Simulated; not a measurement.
# AlH+ (doublet): correlated methods under varied settings at distance Al1–H2 = 1.619 Å

What do other methods and options give for AlH+ (doublet) at this geometry, and how long do they take?

The runs use an electronic-structure code, Gaussian basis; the settings change from run to run.

27 further runs of the same task are left out: 4 for a known fault of the program, 17 that didn't finish, 6 set aside as unsound or not needed.

## 1. What is computed

The geometry derives from a PBE0/def2-TZVP stationary point (not a proven minimum). One bond is set to the value named and the two fragments are kept rigid.

2 atoms, charge 1, spin multiplicity 2.

Atoms are counted from 1 here; the program's logs count them from 0.

Bond lengths: Al1–H2 1.619 Å.

## 2. CASCI(1,2)/6-31G*

in.yaml reads:

```yaml
crystal:
  periodic: [false, false, false]
  atoms:
    - {symbol: Al, position_ang: [0.000000, 0.000000, 0.000000]}
    - {symbol: H, position_ang: [0.000000, 0.000000, 1.619000]}
basis:
  gaussian: {orbitals: "6-31G*", point_charges: [{charge: 1.00, position_ang: [4.278, -0.967, 0.801]}]}
total_charge: 1
magnetization: {spin_polarized: false, initial_magnetization: 1}
hamiltonian: {pseudopotentials: {relativity: none}}
correlation: {active_space: {window: {electrons: 1, orbitals: 2}, fixed_orbitals: true}}
```

Started as:

```sh
> dft run in.yaml --threads 1 --pin off --events-out ev --progress --plain --max-ram 2393MiB
```

Log:

```text
Functional definition: HF
  name "HF"
  cite "Fock, Z. Phys. 61, 126 (1930) doi:10.1007/BF01340294"
  parent pbe
  exchange = exact_x
  correlation = 0
197 factors; integrals over basis functions are off by at most 7.0e-4 eV
mean field evaluation 1: about -6586.1671 eV, gradient 4.7e0 eV
mean field evaluation 2: about -6586.1688 eV, gradient 4.7e0 eV
mean field evaluation 4: about -6586.4965 eV, gradient 9.3e-1 eV
mean field evaluation 8: about -6586.5446 eV, gradient 5.5e-4 eV
mean field -6586.54464950 eV, -242.0510513487 hartree, gradient 2.8e-6 eV, S^2 0.750000; 0 other end points of the search recorded, 0 dependent functions left out
reference -6586.54464950 eV, -242.0510513487 hartree; 7, 6 occupied and 14, 15 virtual orbitals, 197 factors
state -6586.54464950 eV, -242.0510513487 hartree
Total energy: -6586.54464950 eV, -242.0510513487 hartree
```

It took 0.09 s on 1 thread of Arm Neoverse V2, shared host.

From the report: 2 determinants; active occupations 1.00, 0.00. With so small a space the active step adds no correlation: the energy is the mean field's.

## 3. CCSDT on UHF/6-31G*

in.yaml reads:

```yaml
crystal:
  periodic: [false, false, false]
  atoms:
    - {symbol: Al, position_ang: [0.000000, 0.000000, 0.000000]}
    - {symbol: H, position_ang: [0.000000, 0.000000, 1.619000]}
basis:
  gaussian: {orbitals: "6-31G*"}
total_charge: 1
magnetization: {spin_polarized: true, initial_magnetization: 1}
hamiltonian: {pseudopotentials: {relativity: none}}
correlation: {method: ccsdt, electrons: outside_noble_gas}
output: {forces: true}
```

Launched as before.

Log (excerpt; [...] marks lines left out):

```text
Functional definition: HF
  name "HF"
  cite "Fock, Z. Phys. 61, 126 (1930) doi:10.1007/BF01340294"
  parent pbe
[...]
323 factors; integrals over basis functions are off by at most 1.9e-7 eV
[...]
mean field -6589.86560293 eV, -242.1730941365 hartree, gradient 1.6e-6 eV, S^2 0.777283; 0 other end points of the search recorded, 0 dependent functions left out
5 core orbitals not correlated: weight in the atoms' cores, before any rotation towards them, 1.000 or more for the frozen orbitals, at most 0.000 for the correlated occupied ones
reference -6589.86560293 eV, -242.1730941365 hartree; 2, 1 occupied and 14, 15 virtual orbitals, 323 factors
second order -0.61176567 eV of doubles, -0.00000000 eV of singles
cycle   1  -0.79139910 eV  change   -1.8e-1 eV  update   4.7e-2
[...]
cycle  12  -0.95960364 eV  change    1.9e-7 eV  update   1.6e-7
[...]
Total energy: -6590.82520657 eV, -242.2083589197 hartree
Atom 0 at     0.000000     0.000000     0.000000 Å, force    -0.000000     0.000000    -0.213243 eV/Å
Atom 1 at     0.000000     0.000000     1.619000 Å, force     0.000000    -0.000000     0.213243 eV/Å
Dipole moment:     0.000000    -0.000000    -0.106350 e Å
```

Wall time 0.6 s (1 thread of Arm Neoverse V2, shared host).

From the report: ⟨S²⟩ of the determinant 0.777 (pure doublet: 0.75); correlation -0.9596 eV; T1 0.029; largest double amplitude 0.08.

## 4. MRCISD+Q(1,3)/6-31G

in.yaml reads:

```yaml
crystal:
  periodic: [false, false, false]
  atoms:
    - {symbol: Al, position_ang: [0.000000, 0.000000, 0.000000]}
    - {symbol: H, position_ang: [0.000000, 0.000000, 1.619000]}
basis:
  gaussian: {orbitals: 6-31G}
total_charge: 1
magnetization: {spin_polarized: false, initial_magnetization: 1}
correlation: {method: fic_mrcisd_q, electrons: valence, active_space: {window: {electrons: 1, orbitals: 3}}}
```

Launched as before.

Log (excerpt; [...] marks lines left out):

```text
Functional definition: HF
  name "HF"
  cite "Fock, Z. Phys. 61, 126 (1930) doi:10.1007/BF01340294"
  parent pbe
[...]
170 factors; integrals over basis functions are off by at most 1.6e-4 eV
[...]
mean field -6589.50040185 eV, -242.1596732443 hartree, gradient 6.5e-7 eV, S^2 0.750000; 0 other end points of the search recorded, 0 dependent functions left out
reference -6589.50040185 eV, -242.1596732443 hartree; 7, 6 occupied and 8, 9 virtual orbitals, 170 factors
state -6589.50040185 eV, -242.1596732443 hartree
contracted CI cycle   1: correlation 0.00000000 eV, 0.0000000000 hartree, residual 5.05e0 eV
contracted CI cycle   2: correlation -0.83017143 eV, -0.0305082375 hartree, residual 1.18e0 eV
contracted CI cycle   3: correlation -0.90336372 eV, -0.0331980045 hartree, residual 4.85e-1 eV
contracted CI cycle   4: correlation -0.91759495 eV, -0.0337209926 hartree, residual 2.18e-1 eV
contracted CI cycle   5: correlation -0.91905414 eV, -0.0337746167 hartree, residual 5.50e-2 eV
contracted CI cycle   6: correlation -0.91914671 eV, -0.0337780187 hartree, residual 9.91e-3 eV
contracted CI cycle   7: correlation -0.91914970 eV, -0.0337781283 hartree, residual 1.66e-3 eV
contracted CI cycle   8: correlation -0.91914978 eV, -0.0337781315 hartree, residual 2.33e-4 eV
state -6589.50040185 eV, -242.1596732443 hartree; corrected -6590.47621279 eV, -242.1955336347 hartree
WARN: 2 active orbitals are nearly empty or full. The corrections depend on them more than the energy does, and are more stable in an active space without them
Total energy: -6590.47621279 eV, -242.1955336347 hartree
```

It took 0.24 s on 1 thread of Arm Neoverse V2, shared host.

From the report: 1 determinant; active occupations 1.00, 0.00, 0.00. The report marks this result as in doubt.

## 5. MP2 on UHF/pcseg-2

in.yaml reads:

```yaml
crystal:
  periodic: [false, false, false]
  atoms:
    - {symbol: Al, position_ang: [0.000000, 0.000000, 0.000000]}
    - {symbol: H, position_ang: [0.000000, 0.000000, 1.619000]}
basis:
  gaussian: {orbitals: pcseg-2}
total_charge: 1
magnetization: {spin_polarized: true, initial_magnetization: 1}
correlation: {method: mp2, electrons: all}
output: {forces: true}
```

Same command.

Log:

```text
Functional definition: HF
  name "HF"
  cite "Fock, Z. Phys. 61, 126 (1930) doi:10.1007/BF01340294"
  parent pbe
  exchange = exact_x
  correlation = 0
297 factors; integrals over basis functions are off by at most 1.3e-3 eV
mean field evaluation 1: about -6589.7033 eV, gradient 6.8e0 eV
mean field evaluation 2: about -6589.7033 eV, gradient 6.8e0 eV
mean field evaluation 4: about -6590.2630 eV, gradient 9.6e-1 eV
mean field evaluation 8: about -6590.2856 eV, gradient 1.9e-3 eV
mean field -6590.28560498 eV, -242.1885289269 hartree, gradient 2.4e-6 eV, S^2 0.778518; 0 other end points of the search recorded, 0 dependent functions left out
reference -6590.28560498 eV, -242.1885289269 hartree; 7, 6 occupied and 41, 42 virtual orbitals, 297 factors
second order -2.72396732 eV of doubles, -0.00000000 eV of singles
the calculation of the forces begins
Total energy: -6593.00957230 eV, -242.2886328796 hartree
Atom 0 at     0.000000     0.000000     0.000000 Å, force    -0.000000     0.000000     0.568505 eV/Å
Atom 1 at     0.000000     0.000000     1.619000 Å, force     0.000000    -0.000000    -0.568505 eV/Å
Dipole moment:    -0.000000     0.000000    -0.158620 e Å
```

Run time: 0.27 s. Hardware: 1 thread of Arm Neoverse V2, shared host.

From the report: ⟨S²⟩ of the determinant 0.779 (pure doublet: 0.75).

## 6. CCSD(T)/def2-SVPD

in.yaml reads:

```yaml
crystal:
  periodic: [false, false, false]
  atoms:
    - {symbol: Al, position_ang: [0.000000, 0.000000, 0.000000]}
    - {symbol: H, position_ang: [0.000000, 0.000000, 1.619000]}
basis:
  gaussian: {orbitals: def2-SVPD}
total_charge: 1
magnetization: {spin_polarized: false, initial_magnetization: 1}
hamiltonian: {xc: {name: r2SCAN}}
correlation: {method: ccsd_t, electrons: all}
scf: {omitted_lower_state_checks: [cluster_reference]}
```

The command is unchanged.

Log (excerpt; [...] marks lines left out):

```text
Functional definition: r2SCAN
  name "r2SCAN"
  cite "Furness, Kaplan, Ning, Perdew & Sun, J. Phys. Chem. Lett. 11, 8208 (2020) doi:10.1021/acs.jpclett.0c02405"
  cite "Furness, Kaplan, Ning, Perdew & Sun, J. Phys. Chem. Lett. 11, 9248 (2020) doi:10.1021/acs.jpclett.0c03077"
  parent r2scan
[...]
291 factors; integrals over basis functions are off by at most 1.1e-3 eV
[...]
mean field -6600.45017738 eV, -242.5620700728 hartree, gradient 2.8e-6 eV, S^2 0.750000; 0 other end points of the search recorded, 0 dependent functions left out
reference -6587.89411863 eV, -242.1006434246 hartree; 7, 6 occupied and 25, 26 virtual orbitals, 291 factors
second order -1.14820874 eV of doubles, -0.13245860 eV of singles
cycle   1  -1.47620318 eV  change   -1.9e-1 eV  update   4.1e-2
[...]
cycle   9  -1.58393608 eV  change    2.6e-6 eV  update   5.1e-6
perturbative correction -0.02654833 eV, -0.0009756332 hartree
Total energy: -6589.50460304 eV, -242.1598276353 hartree
Checks for a lower state left out: cluster_reference
```

Wall time 1.4 s (1 thread of Arm Neoverse V2, shared host).

From the report: correlation -1.6105 eV; T1 0.015; largest double amplitude 0.07. The orbitals are Kohn-Sham ones, so correlation energy and T1 don't compare with those on Hartree-Fock orbitals.

## 7. CCSD(T) on UHF/x2c-TZVPPall

in.yaml reads:

```yaml
crystal:
  periodic: [false, false, false]
  atoms:
    - {symbol: Al, position_ang: [0.000000, 0.000000, 0.000000]}
    - {symbol: H, position_ang: [0.000000, 0.000000, 1.619000]}
basis:
  gaussian: {orbitals: x2c-TZVPPall}
total_charge: 1
magnetization: {spin_polarized: true, initial_magnetization: 1}
correlation: {method: ccsd_t, electrons: outside_noble_gas}
accuracy: high
output: {forces: true}
```

The command is unchanged.

Log (excerpt; [...] marks lines left out):

```text
Functional definition: HF
  name "HF"
  cite "Fock, Z. Phys. 61, 126 (1930) doi:10.1007/BF01340294"
  parent pbe
[...]
704 factors; integrals over basis functions are off by at most 3.9e-9 eV
[...]
mean field -6602.22666082 eV, -242.6273546352 hartree, gradient 9.8e-9 eV, S^2 0.779229; 0 other end points of the search recorded, 0 dependent functions left out
5 core orbitals not correlated: weight in the atoms' cores, before any rotation towards them, 1.000 or more for the frozen orbitals, at most 0.000 for the correlated occupied ones
reference -6602.22666082 eV, -242.6273546352 hartree; 2, 1 occupied and 49, 50 virtual orbitals, 704 factors
second order -0.89920490 eV of doubles, -0.00000000 eV of singles
cycle   1  -1.09742027 eV  change   -2.0e-1 eV  update   4.6e-2
[...]
cycle  19  -1.24229130 eV  change   9.7e-11 eV  update  3.1e-10
perturbative correction -0.01609505 eV, -0.0005914823 hartree
[...]
Total energy: -6603.48504718 eV, -242.6735994808 hartree
Relativity: scalar
Atom 0 at     0.000000     0.000000     0.000000 Å, force     0.000000    -0.000000     0.087424 eV/Å
Atom 1 at     0.000000     0.000000     1.619000 Å, force    -0.000000     0.000000    -0.087424 eV/Å
Dipole moment:    -0.000000    -0.000000    -0.145189 e Å
```

It took 3.9 s on 1 thread of Arm Neoverse V2, shared host.

From the report: ⟨S²⟩ of the determinant 0.779 (pure doublet: 0.75); correlation -1.2584 eV; T1 0.022; largest double amplitude 0.08.

## 8. The runs in one table

 † marks a result that the program doubts.

```csv
level,correlated,functions,energy (eV),time
"CASCI(1,2)/6-31G* (beside a point charge)",,21,-6586.5446,0.09 s
CCSDT on UHF/6-31G*,outside noble gas,21,-6590.8252,0.6 s
"MRCISD+Q(1,3)/6-31G †",valence,15,-6590.4762,0.24 s
MP2 on UHF/pcseg-2,all,48,-6593.0096,0.27 s
CCSD(T)/def2-SVPD (on r2SCAN orbitals),all,32,-6589.5046,1.4 s
CCSD(T) on UHF/x2c-TZVPPall,outside noble gas,56,-6603.4850,3.9 s
```

## 9. Outcome

| quantity | value |
| --- | --- |
| runs | 6 |
| quickest | CASCI(1,2)/6-31G* (beside a point charge), 0.09 s |
| slowest | CCSD(T) on UHF/x2c-TZVPPall, 3.9 s |

Total energies in different bases, with other cores or another treatment of relativity can't be set against each other. CCSD(T) on UHF/x2c-TZVPPall took 44 times as long as CASCI(1,2)/6-31G* (beside a point charge); the jobs differ in more than the method.
